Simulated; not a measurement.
Task: Au (fcc (Cu type), space group No. 225) is relaxed with LDA (plane waves, PAW). What lattice parameters of the conventional cell result?

Result: a = 4.046 Å.

Measured, for comparison: a (Å) 4.062 [static lattice; 0 K; as given in Daniel Mejia-Rodriguez, S. B. Trickey, Physical review. B. (2018), arXiv:1807.09216] against 4.046. The calculation is for a static lattice.

Space group Fm-3m (fcc (Cu type)). The cell was relaxed with LDA under the symmetry of its start; phonons on a q-mesh show no instability. Spin–orbit coupling is left out wherever it is not named.

Potentials: the earlier of the program's two PAW sets. The files were generated under PBE; for other functionals the program regenerates the frozen cores, and for LDA and PBEsol the local potential too.
